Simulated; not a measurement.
# CH₂ (singlet): one geometry, many settings at distance C1–H2 = 1.770 Å, part 2 of 2

Gaussian basis; the settings change from run to run. The steps go on from the part before.

## (7) HF/cc-pVDZ

in.yaml

```yaml
crystal:
  periodic: [false, false, false]
  atoms:
    - {symbol: C, position_ang: [0.000000, -0.130925, 0.036612]}
    - {symbol: H, position_ang: [0.000000, 0.987851, -1.334971]}
    - {symbol: H, position_ang: [0.000000, 0.572269, 0.898705]}
basis:
  gaussian: {orbitals: cc-pVDZ}
magnetization: {spin_polarized: true, initial_magnetization: 0}
hamiltonian: {xc: hf}
scf: {lower_state_search: full}
output: {orbitals: {seedname: orbitals}}
```

On the command line:

```sh
$ dft run in.yaml --threads 1 --pin off --events-out ev --progress --plain --max-ram 2393MiB
```

Log:

```text
Functional definition: HF
  name "HF"
  cite "Fock, Z. Phys. 61, 126 (1930) doi:10.1007/BF01340294"
  parent pbe
  exchange = exact_x
  correlation = 0
223 factors; integrals over basis functions are off by at most 8.4e-4 eV
mean field evaluation 1: about -1054.9670 eV, gradient 6.5e0 eV
mean field evaluation 2: about -1054.9667 eV, gradient 6.5e0 eV
mean field evaluation 4: about -1055.3604 eV, gradient 8.0e-1 eV
mean field evaluation 8: about -1055.3719 eV, gradient 2.9e-3 eV
mean field evaluation 16: about -1055.9118 eV, gradient 6.5e-3 eV
mean field evaluation 32: about -1055.8053 eV, gradient 1.9e0 eV
mean field evaluation 64: about -1055.6466 eV, gradient 6.7e-1 eV
mean field evaluation 96: about -1055.5721 eV, gradient 6.4e-3 eV
mean field evaluation 128: about -1055.6186 eV, gradient 3.5e-5 eV
mean field -1055.91184220 eV, -38.8040444780 hartree, gradient 3.3e-5 eV, S^2 0.938187; 10 other end points of the search recorded, 0 dependent functions left out
reference -1055.91184220 eV, -38.8040444780 hartree; 4, 4 occupied and 20, 20 virtual orbitals, 223 factors
Total energy: -1055.91184220 eV, -38.8040444780 hartree
```

Run time: 0.18 s. Hardware: 1 thread of Arm Neoverse V2, shared host.

From the report: ⟨S²⟩ of the determinant 0.938 (pure singlet: 0.00). The determinant is far from a pure spin state, so its energy mixes those of several spin states (harmless only where they are near-degenerate, as at dissociation).

## (8) NEVPT4(SD)(4,6)/cc-pVDZ

in.yaml

```yaml
crystal:
  periodic: [false, false, false]
  atoms:
    - {symbol: C, position_ang: [0.000000, -0.130925, 0.036612]}
    - {symbol: H, position_ang: [0.000000, 0.987851, -1.334971]}
    - {symbol: H, position_ang: [0.000000, 0.572269, 0.898705]}
basis:
  gaussian: {orbitals: cc-pVDZ}
correlation: {method: fic_nevpt4_sd, electrons: outside_noble_gas, active_space: {window: {electrons: 4, orbitals: 6}}}
```

The command is unchanged.

Log:

```text
Functional definition: HF
  name "HF"
  cite "Fock, Z. Phys. 61, 126 (1930) doi:10.1007/BF01340294"
  parent pbe
  exchange = exact_x
  correlation = 0
223 factors; integrals over basis functions are off by at most 8.4e-4 eV
mean field evaluation 1: about -1054.9670 eV, gradient 9.2e0 eV
mean field evaluation 2: about -1054.9667 eV, gradient 9.2e0 eV
mean field evaluation 4: about -1055.3604 eV, gradient 1.1e0 eV
mean field evaluation 8: about -1055.3719 eV, gradient 2.3e-4 eV
mean field -1055.37187074 eV, -38.7842008928 hartree, gradient 2.5e-6 eV, S^2 0.000000; 0 other end points of the search recorded, 0 dependent functions left out; unrestricted orbitals would lower it
reference -1055.37187074 eV, -38.7842008928 hartree; 4, 4 occupied and 20, 20 virtual orbitals, 223 factors
state -1057.68500883 eV, -38.8692071497 hartree
state -1057.68500883 eV, -38.8692071497 hartree; corrected -1059.72140089 eV, -38.9440431778 hartree
Total energy: -1059.72140089 eV, -38.9440431778 hartree
```

Run time: 0.57 s. Hardware: 1 thread of Arm Neoverse V2, shared host.

From the report: 125 determinants; active occupations 1.92, 1.85, 0.14, 0.07, 0.01, 0.01.

## (9) NEVPT2(2,5)/cc-pVDZ

in.yaml, as its differences from that of step 8:

```diff
@@ -8,2 +8,4 @@
   gaussian: {orbitals: cc-pVDZ}
-correlation: {method: fic_nevpt4_sd, electrons: outside_noble_gas, active_space: {window: {electrons: 4, orbitals: 6}}}
+correlation: {method: sc_nevpt2, electrons: outside_noble_gas, active_space: {window: {electrons: 2, orbitals: 5}}}
+scf: {lower_state_search: full}
+output: {forces: true}
```

Same command.

Log:

```text
Functional definition: HF
  name "HF"
  cite "Fock, Z. Phys. 61, 126 (1930) doi:10.1007/BF01340294"
  parent pbe
  exchange = exact_x
  correlation = 0
223 factors; integrals over basis functions are off by at most 8.4e-4 eV
mean field evaluation 1: about -1054.9670 eV, gradient 9.2e0 eV
mean field evaluation 2: about -1054.9667 eV, gradient 9.2e0 eV
mean field evaluation 4: about -1055.3604 eV, gradient 1.1e0 eV
mean field evaluation 8: about -1055.3719 eV, gradient 2.3e-4 eV
mean field -1055.37187074 eV, -38.7842008928 hartree, gradient 2.5e-6 eV, S^2 0.000000; 0 other end points of the search recorded, 0 dependent functions left out; unrestricted orbitals would lower it
reference -1055.37187074 eV, -38.7842008928 hartree; 4, 4 occupied and 20, 20 virtual orbitals, 223 factors
state -1056.70365889 eV, -38.8331432046 hartree
state -1056.70365889 eV, -38.8331432046 hartree; corrected -1058.93631530 eV, -38.9151918146 hartree
the calculation of the forces begins
Total energy: -1058.93631530 eV, -38.9151918146 hartree
Atom 0 at     0.000000    -0.130925     0.036612 Å, force     0.000000     0.978353    -2.747276 eV/Å
Atom 1 at     0.000000     0.987851    -1.334971 Å, force    -0.000000    -1.751073     2.733586 eV/Å
Atom 2 at     0.000000     0.572269     0.898705 Å, force    -0.000000     0.772720     0.013690 eV/Å
Dipole moment:     0.000000     0.219618     0.235078 e Å
```

Run time: 0.3 s. Hardware: 1 thread of Arm Neoverse V2, shared host.

From the report: 17 determinants; active occupations 1.86, 0.13, 0.00, 0.00, 0.00.

## (10) CCSDT(Q)/cc-pVDZ

in.yaml

```yaml
crystal:
  periodic: [false, false, false]
  atoms:
    - {symbol: C, position_ang: [0.000000, -0.130925, 0.036612]}
    - {symbol: H, position_ang: [0.000000, 0.987851, -1.334971]}
    - {symbol: H, position_ang: [0.000000, 0.572269, 0.898705]}
basis:
  gaussian: {orbitals: cc-pVDZ}
magnetization: {spin_polarized: false}
hamiltonian: {xc: {name: B3LYP}}
correlation: {method: ccsdt_q, electrons: outside_noble_gas}
accuracy: high
output: {forces: true}
```

The command is unchanged.

Log:

```text
Functional definition: B3LYP
  name "B3LYP"
  cite "Stephens, Devlin, Chabalowski & Frisch, J. Phys. Chem. 98, 11623 (1994) doi:10.1021/j100096a001"
  cite "Becke, Phys. Rev. A 38, 3098 (1988) doi:10.1103/PhysRevA.38.3098"
  cite "Lee, Yang & Parr, Phys. Rev. B 37, 785 (1988) doi:10.1103/PhysRevB.37.785"
  cite "Vosko, Wilk & Nusair, Can. J. Phys. 58, 1200 (1980) doi:10.1139/p80-159"
  parameter a0 = 0.2
  parameter ax = 0.72
  parameter ac = 0.81
  exchange = (1 - a0 - ax)*slater_x + ax*b88_x + a0*exact_x
  correlation = (1 - ac)*vwn_rpa_c + ac*lyp_c
460 factors; integrals over basis functions are off by at most 2.5e-9 eV
mean field evaluation 1: about -1062.2748 eV, gradient 1.2e1 eV
mean field evaluation 2: about -1062.2732 eV, gradient 1.2e1 eV
mean field evaluation 4: about -1062.7171 eV, gradient 1.9e0 eV
mean field evaluation 8: about -1062.7347 eV, gradient 2.9e-3 eV
mean field evaluation 16: about -1062.7347 eV, gradient 4.7e-9 eV
mean field -1062.73465402 eV, -39.0547781877 hartree, gradient 4.5e-9 eV, S^2 0.000000; 0 other end points of the search recorded, 0 dependent functions left out; unrestricted orbitals would lower it
1 core orbitals not correlated: weight in the atoms' cores, before any rotation towards them, 1.000 or more for the frozen orbitals, at most 0.000 for the correlated occupied ones
reference -1055.18659971 eV, -38.7773923081 hartree; 3, 3 occupied and 20, 20 virtual orbitals, 460 factors
second order -3.45782130 eV of doubles, -0.14079179 eV of singles
cycle   1  -4.08485977 eV  change   -4.9e-1 eV  update   7.7e-2
cycle   2  -4.46572883 eV  change   -3.8e-1 eV  update   4.1e-2
cycle   3  -4.60023520 eV  change   -1.3e-1 eV  update   1.9e-2
cycle   4  -4.59503195 eV  change    5.2e-3 eV  update   8.3e-3
cycle   5  -4.60958744 eV  change   -1.5e-2 eV  update   4.0e-3
cycle   6  -4.60656033 eV  change    3.0e-3 eV  update   2.1e-3
cycle   7  -4.60725455 eV  change   -6.9e-4 eV  update   1.1e-3
cycle   8  -4.60821870 eV  change   -9.6e-4 eV  update   5.4e-4
cycle   9  -4.60748973 eV  change    7.3e-4 eV  update   3.1e-4
cycle  10  -4.60783409 eV  change   -3.4e-4 eV  update   1.2e-4
cycle  11  -4.60781749 eV  change    1.7e-5 eV  update   5.0e-5
cycle  12  -4.60781861 eV  change   -1.1e-6 eV  update   2.1e-5
cycle  13  -4.60778495 eV  change    3.4e-5 eV  update   1.1e-5
cycle  14  -4.60778271 eV  change    2.2e-6 eV  update   4.1e-6
cycle  15  -4.60778713 eV  change   -4.4e-6 eV  update   1.8e-6
cycle  16  -4.60778726 eV  change   -1.3e-7 eV  update   7.0e-7
cycle  17  -4.60778678 eV  change    4.8e-7 eV  update   2.8e-7
cycle  18  -4.60778661 eV  change    1.7e-7 eV  update   9.2e-8
cycle  19  -4.60778652 eV  change    8.8e-8 eV  update   4.3e-8
cycle  20  -4.60778656 eV  change   -4.5e-8 eV  update   3.6e-8
cycle  21  -4.60778653 eV  change    3.6e-8 eV  update   3.1e-8
cycle  22  -4.60778650 eV  change    2.3e-8 eV  update   1.7e-8
cycle  23  -4.60778649 eV  change    1.8e-8 eV  update   1.1e-8
cycle  24  -4.60778649 eV  change   5.1e-10 eV  update   5.8e-9
cycle  25  -4.60778649 eV  change   -1.2e-9 eV  update   2.9e-9
cycle  26  -4.60778649 eV  change   3.3e-10 eV  update   1.3e-9
cycle  27  -4.60778649 eV  change   2.5e-10 eV  update  4.8e-10
perturbative correction -0.00686731 eV, -0.0002523691 hartree
the calculation of the forces begins
Total energy: -1059.80125351 eV, -38.9469777073 hartree
Atom 0 at     0.000000    -0.130925     0.036612 Å, force    -0.000000     0.979579    -3.088017 eV/Å
Atom 1 at     0.000000     0.987851    -1.334971 Å, force     0.000000    -1.875083     2.821018 eV/Å
Atom 2 at     0.000000     0.572269     0.898705 Å, force     0.000000     0.895504     0.266998 eV/Å
Dipole moment:     0.000000     0.204209     0.205139 e Å
```

Wall time 4.9 s (1 thread of Arm Neoverse V2, shared host).

From the report: correlation -4.6147 eV; T1 0.008; largest double amplitude 0.19. The orbitals are Kohn-Sham ones, so correlation energy and T1 don't compare with those on Hartree-Fock orbitals.

## (11) The runs in one table

Where basis and cores are those of an earlier FCI/cc-pVDZ run (-1059.8158 eV), and the state is the same kind, the miss against it is given.

| level | correlated | functions | energy (eV) | from FCI (meV) | time |
| --- | --- | --- | --- | --- | --- |
| CASCI(6,5)/STO-3G |  | 7 | -1042.8417 |  | 0.06 s |
| MP2 on UHF/cc-pVDZ | valence | 24 | -1058.6405 | 1175.4 | 0.09 s |
| CISDTQ/STO-3G | valence | 7 | -1043.4407 |  | 0.09 s |
| NEVPT4(SD)(6,5)/cc-pVDZ (excited root 1 of an average) | outside noble gas | 24 | -1058.1375 |  | 0.48 s |
| BCCD on UHF/cc-pVDZ | all | 24 | -1059.6871 |  | 1.2 s |
| HF/cc-pVDZ |  | 24 | -1055.9118 | 3904.0 | 0.18 s |
| NEVPT4(SD)(4,6)/cc-pVDZ | outside noble gas | 24 | -1059.7214 | 94.4 | 0.57 s |
| NEVPT2(2,5)/cc-pVDZ | outside noble gas | 24 | -1058.9363 | 879.5 | 0.3 s |
| CCSDT(Q)/cc-pVDZ (on B3LYP orbitals) | outside noble gas | 24 | -1059.8013 | 14.6 | 4.9 s |

## (12) Summary of results

This closing draws on all 2 parts.

| quantity | value |
| --- | --- |
| runs | 9 |
| quickest | CASCI(6,5)/STO-3G, 0.06 s |
| slowest | CCSDT(Q)/cc-pVDZ (on B3LYP orbitals), 4.9 s |

What this shows: Total energies in different bases, with other cores or another treatment of relativity can't be set against each other. CCSDT(Q)/cc-pVDZ (on B3LYP orbitals) took 82 times as long as CASCI(6,5)/STO-3G; the jobs differ in more than the method. Among the correlated runs with a miss given, it spans +15 to +1175 meV. Hartree-Fock, CASSCF and CASCI lack dynamic correlation by design. Cores frozen from Kohn-Sham orbitals shift the total energy.
